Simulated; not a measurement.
Here is the system:

CdO:
```
CELL_PARAMETERS angstrom
      0.00000     2.38413     2.38413
      2.38413     0.00000     2.38413
      2.38413     2.38413     0.00000
ATOMIC_POSITIONS crystal
  Cd 0.00000 0.00000 0.00000
  O  0.50000 0.50000 0.50000
```

This is the PBE-relaxed structure.

**Question.** All from plane-wave PAW PBE, unless another level is named. Give the electronic character.

**Answer.** metallic (no gap).

**Question.** Predict the density of states at the Fermi level.

**Answer.** 0.06 states/eV per atom (mean over ±0.08 eV).

**Question.** What about the formation energy from the elements (no fitted shifts)?

**Answer.** -1.00 eV/atom.

Space group Fm-3m (rock salt). The cell was relaxed with PBE under the symmetry of its start. The measured gap is 0.84 eV (lower of two indirect gaps; 0 K or low temperature; 100 K; as given in E. Menéndez-Proupin, G. Gutiérrez, E. Palmero et al., Physical Review B (2004), arXiv:cond-mat/0405700), which this level misses. The references are the lowest solids computed at this level, not always the standard phases (solids in place of the gases). Scalar-relativistic: spin–orbit coupling is off unless named, which matters more the heavier the elements.

Potentials: the earlier of the program's two PAW sets.
